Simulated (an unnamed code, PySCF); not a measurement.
System: tetrachlorosilane, SiCl4 (charge 0, singlet). SMILES: Cl[Si](Cl)(Cl)Cl
Geometry from a B3LYP-D3(BJ)/def2-TZVP (unnamed code) optimisation:
```xyz
5

Si     0.0000     0.0000     0.0000
Cl     1.1509     1.1792     1.1899
Cl    -1.1704    -1.1928     1.1569
Cl     1.1958    -1.1539    -1.1703
Cl    -1.1763     1.1675    -1.1765
```
Charge 0, spin multiplicity 1.

HF/3-21G beside other levels, property by property. Conventions: dispersion terms only where a functional's name holds one; open shells spin-unrestricted; frozen cores in correlated levels; non-relativistic; no spin-orbit coupling; atomisation electronic, to ground-state atoms. CBS marks a two-point X^-3 extrapolation of the correlation energy; Hartree-Fock from the larger set. The bracket is a focal-point correction in the basis named. Ab initio and DFT rows: single points at B3LYP-D3(BJ) geometries (unnamed code), with unscaled harmonic terms from B3LYP/6-31G* (unnamed code) at its own minima, enthalpies of formation by atomisation with measured atoms.

Measured values: G2/97 table in ASE (Curtiss et al.); they hold spin-orbit and core effects, anharmonicity. For Cl[Si](Cl)(Cl)Cl (enthalpy of formation at 298 K) the tabulated value and RI-MP2/CBS(cc-pV(T+d)Z,cc-pV(Q+d)Z)+[CCSD(T)-MP2]/cc-pV(T+d)Z (unnamed code) part by 4.1 kcal/mol: most of this is the spin-orbit lowering of the free Cl and Si atoms, which the computed value leaves out. Coupled cluster (unnamed code) is a level with limits of its own, used here on species with T1 under 0.025 (0.045 for open shells) and stable references: RI-MP2/CBS(cc-pV(T+d)Z,cc-pV(Q+d)Z)+[CCSD(T)-MP2]/cc-pV(T+d)Z.

```
property                                                                         HF/3-21G (unnamed code)  BP86/def2-SVP (PySCF)  PBE/def2-TZVPD (unnamed code)  wB97X-V/def2-TZVPD (unnamed code)        to compare with
-------------------------------------------------------------------------------  -----------------  ---------------------  -----------------------  ---------------------------  ---------------------
atomisation energy (kcal/mol)                                                                173.9                  374.9                    386.6                        388.3  387.5 coupled cluster
enthalpy of formation at 298 K (kcal/mol)                                                     51.1                 -149.9                   -161.6                       -163.3        -158.4 measured
Cl-Si bond dissociation enthalpy at 298 K, to Cl[Si](Cl)Cl + Cl atom (kcal/mol)               50.9                  102.4                    104.5                        110.3  111.6 coupled cluster
```

As the rows show:
- atomisation energy: HF/3-21G lies 213.6 kcal/mol below coupled cluster.
- enthalpy of formation at 298 K: HF/3-21G lies 209.5 kcal/mol above the measured value.
- Cl-Si bond dissociation enthalpy at 298 K, to Cl[Si](Cl)Cl + Cl atom: HF/3-21G lies 60.7 kcal/mol below coupled cluster.

The properties are those with a value to compare with, at most eight drawn at random. No case is left out for the size of its miss. Left out are saddle points of the reference geometry, anions that the best level run finds unbound, excited spin states, species near biochemistry, 298 K rows of species without real B3LYP wavenumbers, cases with under five habitual levels, runs that failed or that the program found above a lower state of the same kind, table entries that another table contradicts, and a share of species set aside by lot.
